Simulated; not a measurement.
**NH₃+ (doublet): inputs that go wrong at distance N1–H2 = 2.227 Å**

2 inputs are run for NH₃+ (doublet) as typed; the log has to tell whether the result can be used and what must change.

Computed with an electronic-structure code, Gaussian basis. Level: the settings change from run to run.

14 further runs of the same task are left out: 8 that didn't finish, 6 set aside as unsound or not needed.

**1. The geometry**

The geometry derives from a PBE0/def2-TZVP stationary point (not a proven minimum). One bond is set to the value named and the two fragments are kept rigid.

4 atoms, charge 1, spin multiplicity 2.

Atoms are counted from 1 here; the program's logs count them from 0.

Bond lengths: N1–H3 1.024 Å, N1–H4 1.024 Å. Angles: H3–N1–H4 120.0°.

**2. Input 1**

in.yaml reads:

```yaml
crystal:
  periodic: [false, false, false]
  atoms:
    - {symbol: N, position_ang: [-0.071186, -0.000956, 0.000005]}
    - {symbol: H, position_ang: [2.155613, 0.028955, -0.000147]}
    - {symbol: H, position_ang: [-0.595108, 0.878990, -0.002757]}
    - {symbol: H, position_ang: [-0.571284, -0.894657, 0.002837]}
basis:
  gaussian: {orbitals: 6-31G}
total_charge: 1
magnetization: {spin_polarized: false, initial_magnetization: 1}
hamiltonian: {xc: pbe}
correlation: {method: fic_mrcisd_q, electrons: all, active_space: {window: {electrons: 3, orbitals: 3}}}
scf: {omitted_lower_state_checks: [cluster_reference]}
```

Run with:

```console
$ dft run in.yaml --threads 1 --pin off --events-out ev --progress --plain --max-ram 2393MiB
```

Output:

```text
Error: invalid value for `correlation.active_space`: it starts from restricted Hartree–Fock orbitals; set hamiltonian.xc: hf without magnetization.spin_polarized
```

It took 0.03 s on 1 thread of Arm Neoverse V1, shared host.

Diagnosis: The run was refused. An active space is asked on a functional's orbitals. Cure: start from Hartree-Fock.

**3. Input 2**

in.yaml reads:

```yaml
crystal:
  periodic: [false, false, false]
  atoms:
    - {symbol: N, position_ang: [-0.071186, -0.000956, 0.000005]}
    - {symbol: H, position_ang: [2.155613, 0.028955, -0.000147]}
    - {symbol: H, position_ang: [-0.595108, 0.878990, -0.002757]}
    - {symbol: H, position_ang: [-0.571284, -0.894657, 0.002837]}
basis:
  gaussian: {orbitals: cc-pVDZ, fitting: {mean_field: def2-universal-jkfit}}
total_charge: 1
magnetization: {spin_polarized: false, initial_magnetization: 1}
correlation: {method: mp2, frozen_orbitals: {"N": 9}}
scf: {lower_state_search: full}
output: {forces: true}
```

The command is unchanged.

Output:

```text
Functional definition: HF
  name "HF"
  cite "Fock, Z. Phys. 61, 126 (1930) doi:10.1007/BF01340294"
  parent pbe
  exchange = exact_x
  correlation = 0
Error: "frozen_orbitals" has no count for H
```

Run time: 0.03 s. Hardware: 1 thread of Arm Neoverse V1, shared host.

Diagnosis: The run was refused. The frozen-orbital counts are incomplete or too large. To mend it, leave frozen_orbitals out, or give each element a count that its core has.

**4. How the runs ended**

| input | level | ended | cause | time |
| --- | --- | --- | --- | --- |
| 1 | MRCISD+Q(3,3)/6-31G | refused | an active space is asked on a functional's orbitals | 0.03 s |
| 2 | MP2 on ROHF/cc-pVDZ | refused | the frozen-orbital counts are incomplete or too large | 0.03 s |

2 refused.
